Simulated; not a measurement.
System: chalcopyrite CdSnP2. Method: PBEsol-D3(BJ) (PAW).

Numerical settings: plane-wave cutoff 520 eV, 8×8×8 k mesh, Fermi–Dirac smearing 0.01 eV, scalar-relativistic PAW data made under PBE.

The cell is scaled about its equilibrium volume, and c/a is free to change.

Shape and atoms are relaxed at each volume.

```tsv
V (Å³/atom)	P (GPa)	direct gap at Γ (eV)
23.346	3.15	0.671
23.833	1.48	0.578
24.319	-0.01	0.488
24.806	-1.34	0.400
25.292	-2.53	0.314
```

A straight line through the gaps at Γ against ln V gives a volume deformation potential dE_g(Γ)/d ln V of -4.5 eV: the gap at Γ widens under compression.

Measured, for comparison: band gap 1.17 eV (temperature not stated, no zero-point or thermal correction, direct or pseudo-direct at Γ; as tabulated in Ghosh et al. (2024), arXiv:2401.16805).

Note: the relaxation could not lower the start's symmetry, so the cell can be a saddle point above a distorted one.

Spin–orbit coupling is not included.

The program is a quantum-chemistry and plane-wave code.
